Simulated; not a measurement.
# C₃H₅FO: one molecule under many settings, part 2 of 2

Gaussian basis; the settings change from run to run. Earlier steps stand in the parts before.

**8. PBE-QIDH/def2-SVP**

This run has charge +1, multiplicity 2, atoms shaken by 0.15 Å, a point charge of 1.00 e beside it.

The input, in.yaml:

```yaml
crystal:
  periodic: [false, false, false]
  atoms:
    - {symbol: C, position_ang: [-0.441192, 0.505044, 0.922766]}
    - {symbol: C, position_ang: [0.473913, -0.207841, 0.344550]}
    - {symbol: O, position_ang: [0.865610, 0.627011, -1.074718]}
    - {symbol: C, position_ang: [0.346270, -0.723431, -1.129780]}
    - {symbol: F, position_ang: [0.883659, -1.585667, -1.764245]}
    - {symbol: H, position_ang: [-1.526705, 0.948684, 0.341886]}
    - {symbol: H, position_ang: [-1.228078, -0.207623, 1.752505]}
    - {symbol: H, position_ang: [0.042928, 1.468807, 1.412100]}
    - {symbol: H, position_ang: [1.356434, -0.606786, 0.549540]}
    - {symbol: H, position_ang: [-0.842037, -0.771513, -1.630270]}
basis:
  gaussian: {orbitals: def2-SVP, point_charges: [{charge: 1.00, position_ang: [5.598, -0.208, -0.409]}]}
total_charge: 1
magnetization: {spin_polarized: true, initial_magnetization: 1}
hamiltonian: {xc: {name: PBE-QIDH}}
output: {forces: true}
```

Command:

```
> dft run in.yaml --threads 4 --pin off --events-out ev --progress --plain --max-ram 10444MiB
```

Standard output:

```text
Functional definition: PBE-QIDH
  name "PBE-QIDH"
  cite "Brémond, Sancho-García, Pérez-Jiménez & Adamo, J. Chem. Phys. 141, 031101 (2014) doi:10.1063/1.4890314"
  cite "Perdew, Burke & Ernzerhof, Phys. Rev. Lett. 77, 3865 (1996) doi:10.1103/PhysRevLett.77.3865"
  parameter a = 3^(-1/3)
  parameter c = 1/3
  exchange = (1 - a)*pbe_x + a*exact_x
  correlation = (1 - c)*pbe_c + c*(mp2_os + mp2_ss)
954 factors; integrals over basis functions are off by at most 1.1e-3 eV
mean field evaluation 1: about -7903.6798 eV, gradient 4.1e1 eV
mean field evaluation 2: about -7903.7912 eV, gradient 4.1e1 eV
mean field evaluation 4: about -7911.0939 eV, gradient 1.1e1 eV
mean field evaluation 8: about -7911.8869 eV, gradient 9.9e-1 eV
mean field evaluation 16: about -7912.0158 eV, gradient 2.2e-1 eV
mean field evaluation 32: about -7912.0643 eV, gradient 4.7e-1 eV
mean field -7912.19365995 eV, -290.7677539258 hartree, gradient 2.6e-6 eV, S^2 0.763328; 2 other end points of the search recorded, 0 dependent functions left out
5 core orbitals not correlated: weight in the atoms' cores, before any rotation towards them, 1.000 or more for the frozen orbitals, at most 0.000 for the correlated occupied ones
reference -7912.19366815 eV, -290.7677542270 hartree; 15, 14 occupied and 75, 76 virtual orbitals, 954 factors
second order -22.95288664 eV of doubles, -0.00000000 eV of singles
the calculation of the forces begins
Total energy: -7919.84463036 eV, -291.0489219024 hartree
Atom 0 at    -0.441192     0.505044     0.922766 Å, force   -10.868160     5.598724     6.516704 eV/Å
Atom 1 at     0.473913    -0.207841     0.344550 Å, force     0.738364    -4.244392    -9.124634 eV/Å
Atom 2 at     0.865610     0.627011    -1.074718 Å, force     0.557673    -1.629590    -1.085392 eV/Å
Atom 3 at     0.346270    -0.723431    -1.129780 Å, force    -8.652553     5.665989     2.900848 eV/Å
Atom 4 at     0.883659    -1.585667    -1.764245 Å, force     4.831529    -4.413596    -2.544040 eV/Å
Atom 5 at    -1.526705     0.948684     0.341886 Å, force     3.795344    -1.504438     0.918907 eV/Å
Atom 6 at    -1.228078    -0.207623     1.752505 Å, force     3.073437     2.092792    -1.982461 eV/Å
Atom 7 at     0.042928     1.468807     1.412100 Å, force    -1.252228    -2.133359    -0.303804 eV/Å
Atom 8 at     1.356434    -0.606786     0.549540 Å, force     4.664649    -0.902126     2.889200 eV/Å
Atom 9 at    -0.842037    -0.771513    -1.630270 Å, force     2.663357     1.453395     1.845093 eV/Å
Dipole moment:    -0.581077     0.059910     0.504810 e Å
```

Wall time 6.5 s (4 threads of Arm Neoverse V2, shared host).

Largest force 13.854 eV/Å, ⟨S²⟩ 0.763.

**9. PBE-QIDH/aug-cc-pVTZ**

Set apart from the defaults: atoms shaken by 0.08 Å, high accuracy, the search for lower states set to full.

The input, in.yaml:

```yaml
crystal:
  periodic: [false, false, false]
  atoms:
    - {symbol: C, position_ang: [-0.567751, 0.606918, 0.927242]}
    - {symbol: C, position_ang: [0.425571, -0.167423, 0.168695]}
    - {symbol: O, position_ang: [0.778530, 0.530796, -1.112282]}
    - {symbol: C, position_ang: [0.188059, -0.692078, -1.175428]}
    - {symbol: F, position_ang: [0.942755, -1.698381, -1.614180]}
    - {symbol: H, position_ang: [-1.482400, 0.914609, 0.358479]}
    - {symbol: H, position_ang: [-0.809488, -0.083119, 1.770100]}
    - {symbol: H, position_ang: [-0.151853, 1.597354, 1.530576]}
    - {symbol: H, position_ang: [1.296107, -0.449495, 0.907907]}
    - {symbol: H, position_ang: [-0.779664, -0.787233, -1.773647]}
basis:
  gaussian: {orbitals: aug-cc-pVTZ}
hamiltonian: {xc: {name: PBE-QIDH}}
accuracy: high
scf: {lower_state_search: full}
output: {forces: true}
```

The command is unchanged.

Standard output:

```text
Functional definition: PBE-QIDH
  name "PBE-QIDH"
  cite "Brémond, Sancho-García, Pérez-Jiménez & Adamo, J. Chem. Phys. 141, 031101 (2014) doi:10.1063/1.4890314"
  cite "Perdew, Burke & Ernzerhof, Phys. Rev. Lett. 77, 3865 (1996) doi:10.1103/PhysRevLett.77.3865"
  parameter a = 3^(-1/3)
  parameter c = 1/3
  exchange = (1 - a)*pbe_x + a*exact_x
  correlation = (1 - c)*pbe_c + c*(mp2_os + mp2_ss)
5315 factors; integrals over basis functions are off by at most 3.4e-9 eV
mean field evaluation 1: about -7933.9142 eV, gradient 4.2e1 eV
mean field evaluation 2: about -7934.0295 eV, gradient 4.2e1 eV
mean field evaluation 4: about -7937.7379 eV, gradient 5.3e0 eV
mean field evaluation 8: about -7937.7951 eV, gradient 3.7e-1 eV
mean field evaluation 16: about -7937.7954 eV, gradient 2.4e-4 eV
mean field -7937.79541317 eV, -291.7086010030 hartree, gradient 4.7e-8 eV, S^2 0.000000; 0 other end points of the search recorded, 0 dependent functions left out
5 core orbitals not correlated: weight in the atoms' cores, before any rotation towards them, 1.000 or more for the frozen orbitals, at most 0.000 for the correlated occupied ones
reference -7937.79541498 eV, -291.7086010696 hartree; 15, 15 occupied and 325, 325 virtual orbitals, 5315 factors
second order -30.87844609 eV of doubles, -0.00000000 eV of singles
the calculation of the forces begins
Total energy: -7948.08823035 eV, -292.0868550575 hartree
Atom 0 at    -0.567751     0.606918     0.927242 Å, force    -0.740291     1.680995     2.600272 eV/Å
Atom 1 at     0.425571    -0.167423     0.168695 Å, force     1.592526     1.579077     0.411377 eV/Å
Atom 2 at     0.778530     0.530796    -1.112282 Å, force     0.554082    -0.688906     0.745820 eV/Å
Atom 3 at     0.188059    -0.692078    -1.175428 Å, force    -1.571904    -0.156281    -0.778830 eV/Å
Atom 4 at     0.942755    -1.698381    -1.614180 Å, force     0.838530    -0.534616    -0.073653 eV/Å
Atom 5 at    -1.482400     0.914609     0.358479 Å, force     0.956368    -0.439959     0.574219 eV/Å
Atom 6 at    -0.809488    -0.083119     1.770100 Å, force    -0.522660     0.654847    -0.498925 eV/Å
Atom 7 at    -0.151853     1.597354     1.530576 Å, force    -0.715314    -2.628700    -2.047076 eV/Å
Atom 8 at     1.296107    -0.449495     0.907907 Å, force    -1.425365     0.043812    -2.408654 eV/Å
Atom 9 at    -0.779664    -0.787233    -1.773647 Å, force     1.034030     0.489730     1.475450 eV/Å
Dipole moment:    -0.346143     0.001452     0.398787 e Å
```

Wall time 82 s (4 threads of Arm Neoverse V2, shared host); peak memory 4 GiB.

Largest force 3.408 eV/Å, dipole 2.54 D.

**10. BLYP/def2-TZVP**

Options: coordinates scaled by 0.96, finite nuclei, high accuracy.

The input, in.yaml:

```yaml
crystal:
  periodic: [false, false, false]
  atoms:
    - {symbol: C, position_ang: [-0.517259, 0.601820, 0.942652]}
    - {symbol: C, position_ang: [0.460801, -0.086144, 0.152589]}
    - {symbol: O, position_ang: [0.838921, 0.515175, -1.040480]}
    - {symbol: C, position_ang: [0.190583, -0.633803, -1.099374]}
    - {symbol: F, position_ang: [0.886718, -1.646270, -1.519571]}
    - {symbol: H, position_ang: [-1.312185, 0.937226, 0.348651]}
    - {symbol: H, position_ang: [-0.896685, -0.035420, 1.684556]}
    - {symbol: H, position_ang: [-0.088148, 1.432844, 1.417040]}
    - {symbol: H, position_ang: [1.270919, -0.505283, 0.662259]}
    - {symbol: H, position_ang: [-0.753794, -0.629297, -1.545443]}
basis:
  gaussian: {orbitals: def2-TZVP, nuclear_model: gaussian}
hamiltonian: {xc: {name: BLYP}}
accuracy: high
output: {forces: true}
```

Same command.

Standard output:

```text
Functional definition: BLYP
  name "BLYP"
  cite "Becke, Phys. Rev. A 38, 3098 (1988) doi:10.1103/PhysRevA.38.3098"
  cite "Lee, Yang & Parr, Phys. Rev. B 37, 785 (1988) doi:10.1103/PhysRevB.37.785"
  parameter beta = 0.0042
  parameter a = 0.04918
  parameter b = 0.132
  parameter c = 0.2533
  parameter d = 0.349
  exchange = b88_x(beta = beta)
  correlation = lyp_c(a = a, b = b, c = c, d = d)
3400 factors; integrals over basis functions are off by at most 6.5e-9 eV
mean field evaluation 1: about -7943.4927 eV, gradient 7.6e1 eV
mean field evaluation 2: about -7926.1448 eV, gradient 1.1e2 eV
mean field evaluation 4: about -7955.4911 eV, gradient 1.3e1 eV
mean field evaluation 8: about -7955.7516 eV, gradient 9.5e-1 eV
mean field evaluation 16: about -7955.7532 eV, gradient 3.7e-5 eV
mean field -7955.75322891 eV, -292.3685385594 hartree, gradient 5.0e-8 eV, S^2 0.000000; 0 other end points of the search recorded, 0 dependent functions left out
the calculation of the forces begins
reference -7955.75328273 eV, -292.3685405372 hartree; 20, 20 occupied and 165, 165 virtual orbitals, 3400 factors
Total energy: -7955.75328273 eV, -292.3685405372 hartree
Atom 0 at    -0.517259     0.601820     0.942652 Å, force    -0.415603     0.269791     0.524084 eV/Å
Atom 1 at     0.460801    -0.086144     0.152589 Å, force     0.081059    -0.277733     2.353312 eV/Å
Atom 2 at     0.838921     0.515175    -1.040480 Å, force     2.329526     4.164614    -2.170230 eV/Å
Atom 3 at     0.190583    -0.633803    -1.099374 Å, force    -2.109627    -1.095776    -0.809301 eV/Å
Atom 4 at     0.886718    -1.646270    -1.519571 Å, force     2.055187    -3.326867    -1.429822 eV/Å
Atom 5 at    -1.312185     0.937226     0.348651 Å, force    -1.446833     0.625194    -0.978664 eV/Å
Atom 6 at    -0.896685    -0.035420     1.684556 Å, force    -0.734344    -1.049567     1.361968 eV/Å
Atom 7 at    -0.088148     1.432844     1.417040 Å, force     0.677959     1.505978     0.897796 eV/Å
Atom 8 at     1.270919    -0.505283     0.662259 Å, force     1.439015    -0.828991     1.037059 eV/Å
Atom 9 at    -0.753794    -0.629297    -1.545443 Å, force    -1.876340     0.013358    -0.786202 eV/Å
Dipole moment:    -0.313851     0.009213     0.331918 e Å
```

It took 7 s on 4 threads of Arm Neoverse V2, shared host; peak memory 0.82 GiB.

Largest force 5.242 eV/Å, dipole 2.19 D.

**11. All runs side by side**

| level | charge | multiplicity | geometry | functions | energy (eV) | time |
| --- | --- | --- | --- | --- | --- | --- |
| PBE0-DH/6-31G* | 0 | 1 | relaxed | 85 | -7945.833 | 0.9 s |
| wB97X-V/def2-SVP | 0 | 1 | relaxed | 95 | -7946.928 | 17 s |
| wB97/def2-mTZVP | 0 | 1 | scaled | 115 | -7953.912 | 2 s |
| B3LYP5/ANO-RCC-VTZP | 0 | 3 | shaken | 220 | -7952.656 | 30 s |
| B97/ANO-RCC-VTZP | -1 | 2 | shaken, point charge | 220 | -7966.079 | 25 s |
| RPA/def2-mTZVP | 1 | 2 | relaxed | 115 | -7933.531 | 4.6 s |
| PBE-QIDH/def2-SVP | 1 | 2 | shaken, point charge | 95 | -7919.845 | 6.5 s |
| PBE-QIDH/aug-cc-pVTZ | 0 | 1 | shaken | 345 | -7948.088 | 82 s |
| BLYP/def2-TZVP | 0 | 1 | scaled | 185 | -7955.753 | 7 s |

**12. Results**

What follows sums up all 2 parts.

| quantity | value |
| --- | --- |
| runs | 9 |
| quickest | PBE0-DH/6-31G*, 0.9 s |
| slowest | PBE-QIDH/aug-cc-pVTZ, 82 s |
| spread of total energies, same state and geometry | 1.1 eV |

In words: Run time spans a factor of 91, from PBE0-DH/6-31G* to PBE-QIDH/aug-cc-pVTZ. The jobs differ in tasks and options as well as level. Total energies at one charge and spin differ by 1 eV between levels, so only differences within one level mean anything. At the PBE0-D4/def2-TZVP geometry and in the same state, runs without warnings or point charges leave forces up to 0.44 eV/Å (wB97X-V/def2-SVP), against 6.0 eV/Å where the atoms were moved.
